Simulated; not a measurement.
**Si₂ (singlet): inputs that go wrong at distance Si1–Si2 = 2.021 Å**

2 inputs are run for Si₂ (singlet) as typed; the log has to tell whether the result can be used and what must change.

Program: an electronic-structure code, Gaussian basis. Level of theory: the settings change from run to run. These are calculated values, not measurements.

25 further runs of the same task are left out: 1 for a known fault of the program, 16 that didn't finish, 8 set aside as unsound or not needed.

## (1) The system

The geometry derives from a PBE0/def2-TZVP stationary point (not a proven minimum). One bond is set to the value named and the two fragments are kept rigid.

2 atoms, charge 0, spin multiplicity 1.

Atoms are counted from 1 here; the program's logs count them from 0.

Bond lengths: Si1–Si2 2.021 Å.

## (2) Input 1

in.yaml

```yaml
crystal:
  periodic: [false, false, false]
  atoms:
    - {symbol: Si, position_ang: [0.000000, 0.000000, 0.000000]}
    - {symbol: Si, position_ang: [0.000000, 0.000000, 2.021000]}
basis:
  gaussian: {orbitals: cc-pVDZ}
correlation: {method: sc_nevpt2, electrons: all, active_space: {window: {electrons: 2, orbitals: 2}, states: [{multiplicity: 1, irrep: T2g, weights: [1]}]}}
scf: {lower_state_search: off}
```

Command:

```sh
$ dft run in.yaml --threads 1 --pin off --events-out ev --progress --plain --max-ram 2393MiB
```

Standard output:

```text
Functional definition: HF
  name "HF"
  cite "Fock, Z. Phys. 61, 126 (1930) doi:10.1007/BF01340294"
  parent pbe
  exchange = exact_x
  correlation = 0
these checks for a lower state are left out or cut short: stability, starts, cluster_reference, orbital_swaps, neighbouring_geometries, increment
668 factors; integrals over basis functions are off by at most 7.1e-8 eV
mean field evaluation 1: about -15718.9695 eV, gradient 6.4e0 eV
mean field evaluation 2: about -15718.9751 eV, gradient 6.4e0 eV
mean field evaluation 4: about -15719.2086 eV, gradient 5.5e-1 eV
mean field evaluation 8: about -15719.2116 eV, gradient 2.4e-4 eV
mean field -15719.21157361 eV, -577.6703704658 hartree, gradient 1.1e-6 eV, S^2 0.000000; 0 other end points of the search recorded, 0 dependent functions left out
reference -15719.21157361 eV, -577.6703704658 hartree; 14, 14 occupied and 22, 22 virtual orbitals, 668 factors
Error: the irrep T2g is not accepted for these orbitals, which take Ag, B3u, B2u, B1g, B1u, B2g, B3g, Au, or 1 to 8
```

Run time: 0.3 s. Hardware: 1 thread of Arm Neoverse V1, shared host.

What is wrong: The run stopped with an error. The symmetry label isn't in the molecule's group. Cure: name an irrep that the log lists.

## (3) Input 2

in.yaml

```yaml
crystal:
  periodic: [false, false, false]
  atoms:
    - {symbol: Si, position_ang: [0.000000, 0.000000, 0.000000]}
    - {symbol: Si, position_ang: [0.000000, 0.000000, 2.021000]}
basis:
  gaussian: {orbitals: cc-pVDZ}
magnetization: {spin_polarized: false}
hamiltonian: {xc: {name: PBE0}}
correlation: {method: fic_mrcisd_q, electrons: all}
output: {forces: true}
```

Launched as before.

Standard output:

```text
Error: this correlation method needs an active space: name one as the reference
```

Wall time 0.03 s (1 thread of Arm Neoverse V1, shared host).

**Diagnosis.** The run was refused. This method needs an active space and has none. Cure: add an active_space block.

## (4) Summary

| input | level | ended | cause | time |
| --- | --- | --- | --- | --- |
| 1 | NEVPT2(2,2)/cc-pVDZ | stopped by an error | the symmetry label isn't in the molecule's group | 0.3 s |
| 2 | 'fic_mrcisd_q'/cc-pVDZ | refused | this method needs an active space and has none | 0.03 s |

1 stopped by an error, 1 refused.
